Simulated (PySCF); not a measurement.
# C2H4 (ethene): BLYP/def2-TZVP

Aim: the energy change on altering one bond length of C2H4 (ethene) at BLYP/def2-TZVP, from 2 runs. 

Program for the calculation: PySCF 2.14.0.

**Experimental background.**

Ethylene is a planar molecule of D₂h symmetry, its two CH₂ groups joined by a σ and a π bond, and the spin–spin couplings map this framework. They were measured by ¹³C NMR on gaseous, doubly enriched ¹³C₂H₄ at room temperature and extrapolated to zero density. The one-bond couplings are ¹J(C,C) = 67.92 ± 0.02 Hz and ¹J(C,H) = 156.03 ± 0.02 Hz, and ²J(C,H) is −2.55 Hz [1]. Between protons the coupling is 2.53 Hz within a CH₂ group, 11.81 Hz cis and 19.18 Hz trans across the double bond, each ± 0.02 Hz [1]. The absolute shieldings of the isolated molecule, referenced to external liquid TMS, are 64.367 ± 0.003 ppm for ¹³C and 25.462 ± 0.002 ppm for ¹H [1].

The molecular symmetry divides the vibrations into infrared-active and infrared-inactive sets. Gas-phase fundamentals quoted from earlier work include the active modes ν₇ (CH₂ wag) at 949.3, ν₁₂ (CH₂ scissoring) at 1443.5, ν₁₁ (CH stretch) at 2988.7 and ν₉ (CH stretch) at 3105.5 cm⁻¹, and the inactive ν₈ at 943 and ν₃ (scissoring) at 1342 cm⁻¹ [4]. Anharmonicity is decisive for the CH stretches, whose harmonic wavenumbers lie higher by roughly 150 cm⁻¹.

Condensed surroundings move these bands unevenly. For ethylene held in a type I clathrate hydrate at 6 K, tentative assignments put ν₇ at 949.54, a component of ν₁₂ at 1434.79, ν₁₁ at 2974.33 and ν₉ at 3090.16 cm⁻¹ [4]. The wag is thus almost unmoved, while the CH stretches fall by 14–15 cm⁻¹. Bands tentatively given to ν₈ (937.25), ν₄ (1023.79), ν₆ (1222.66) and ν₃ (1338.13 cm⁻¹) also appear there [4], presumably because the water cage lowers the symmetry. Ethylene formed by adding hydrogen atoms to C₂H₂ ice at 10 K shows ν₇ at 956 and ν₁₂ at 1437 cm⁻¹ in reflection–absorption spectra [3]; the wag is here about 7 cm⁻¹ above its gas value.

Ethylene gas flowing in argon over activated carbon gave bands at 950, 1420, 2970 and 3129 cm⁻¹ [5]. The first agrees with ν₇. The others lie 19–24 cm⁻¹ from the nearest infrared-active gas-phase fundamentals listed here, possibly because they mark maxima of rotational envelopes, and are doubtful as band origins.

The π electrons give rise to the first strong absorption in the vacuum ultraviolet. At 1 mbar, ethylene gas shows a doublet with peaks at 172.8 and 174.1 nm [6], or 7.1–7.2 eV. The peaks stand on a continuum, and added argon shifts them to the red [6]. They fall where the π→3s Rydberg transition is known to begin, overlapping the broad π→π* band, so neither is a vertical π→π* energy.

Although it has no dipole moment, the neutral molecule binds a positron: resonant annihilation in low-pressure gas gives a binding energy of 20 ± 10 meV, the wide error bar reflecting additional uncertainties in the measurement [2].

Sources

[1] "Gas-Phase Studies of NMR Shielding and Indirect Spin–Spin Coupling in 13C-Enriched Ethane and Ethylene" (2024, doi:10.3390/molecules29184460)
[2] "Effect of chlorination on positron binding to hydrocarbons: experiment and theory" (2021, arXiv:2104.05338)
[3] "Formation of complex molecules in translucent clouds: Acetaldehyde, vinyl alcohol, ketene, and ethanol via nonenergetic processing of C2H2 ice" (2020, arXiv:2002.06971)
[4] "Infrared spectroscopy of clathrate hydrates for planetary science: the ethylene case" (2021, arXiv:2104.07107)
[5] "Ethylene Elimination Using Activated Carbons Obtained from Baru (Dipteryx alata vog.) Waste and Impregnated with Copper Oxide" (2024, doi:10.3390/molecules29122717)
[6] "Absorption spectroscopy of xenon and ethylene-noble gas mixtures at high pressure: Towards Bose-Einstein condensation of vacuum ultraviolet photons" (2016, arXiv:1608.00502)

This is context; the session makes no direct comparison.

## (1) The structure to begin with

C2H4 has 6 atoms, charge 0, and is taken as a singlet. SMILES: `C=C`. Geometry: relaxed at GFN2-xTB.

Bond lengths: C1–C2 1.316 Å, C1–H3 1.078 Å, C1–H4 1.078 Å, C2–H5 1.078 Å, C2–H6 1.078 Å. Angles: C1–C2–H5 122.0°, C1–C2–H6 122.0°, C2–C1–H3 122.0°, C2–C1–H4 122.0°, H5–C2–H6 116.0°, H3–C1–H4 116.0°.

## (2) A single-point energy at BLYP/def2-TZVP

Contents of job.py:

```python
from pyscf import gto, dft

system = gto.M(
    atom='''
C       -0.086880      -0.636790      -0.142220
C        0.086650       0.636720       0.142160
H        0.031180      -1.409010       0.600400
H       -0.356240      -0.969850      -1.131230
H       -0.029250       1.409080      -0.600620
H        0.354540       0.969850       1.131520
''',
    max_memory=1860,
    charge=0,
    verbose=3,
    basis='def2-tzvp',
)

mf = dft.RKS(system)
mf.xc = 'blyp'
mf.grids.level = 5
mf.conv_tol = 1e-10
mf.kernel()
if not mf.converged:
    mf = mf.newton().run(mf.mo_coeff, mf.mo_occ)

energy = mf.e_tot
print(f'total energy: {energy:.8f} hartree')
```

Command:

```sh
$ OMP_NUM_THREADS=1 python job.py
```

Log:

```text
converged SCF energy = -78.5750056616523
total energy: -78.57500566 hartree
```

It took 8.1 s on 1 thread of Arm Neoverse V2, shared host; peak memory 0.41 GiB.

## (3) The distorted shape, same level

Contents of mol.xyz:

```xyz
6

C     -0.052106    -0.868523     0.080638
C      0.121424     0.404987     0.365018
H      0.065954    -1.640743     0.823258
H     -0.321466    -1.201583    -0.908372
H     -0.029250     1.409080    -0.600620
H      0.389314     0.738117     1.354378
```

Contents of job.py:

```python
from pyscf import gto, dft

system = gto.Mole()
system.atom = 'mol.xyz'
system.verbose = 3
system.max_memory = 1860
system.basis = 'def2-tzvp'
system.build()

mf = dft.RKS(system)
mf.xc = 'blyp'
mf.conv_tol = 1e-10
mf.grids.level = 5
mf.kernel()
if not mf.converged:
    mf = mf.newton().run(mf.mo_coeff, mf.mo_occ)

energy = mf.e_tot
print(f'total energy: {energy:.8f} hartree')
```

Command:

```sh
$ OMP_NUM_THREADS=1 python job.py
```

Log:

```text
converged SCF energy = -78.5415180022038
total energy: -78.54151800 hartree
```

Wall time 8.7 s (1 thread of Arm Neoverse V2, shared host); peak memory 0.41 GiB.

## (4) Outcome

Level: BLYP/def2-TZVP.

| quantity | value |
| --- | --- |
| first shape: total energy | -78.57501 Eh |
| first shape: dipole moment | 0.00 D |
| first shape: HOMO energy | -6.62 eV |
| first shape: LUMO energy | -0.78 eV |
| first shape: HOMO–LUMO gap | 5.83 eV |
| distorted shape: total energy | -78.54152 Eh |
| distorted shape: dipole moment | 0.28 D |
| distorted shape: HOMO energy | -6.69 eV |
| distorted shape: LUMO energy | -0.81 eV |
| distorted shape: HOMO–LUMO gap | 5.88 eV |
| energy change with the C2–H5 bond stretched from 1.078 to 1.401 Å | 0.911 eV |

With the C2–H5 bond stretched from 1.078 to 1.401 Å the energy rises by 0.91 eV (87.9 kJ/mol). The first shape isn't relaxed at this level, so the change isn't measured from a minimum. Mulliken charges (first shape) run from -0.20 on C1 to +0.10 on H3. Mulliken charges (distorted shape) run from -0.21 on C1 to +0.11 on H6.
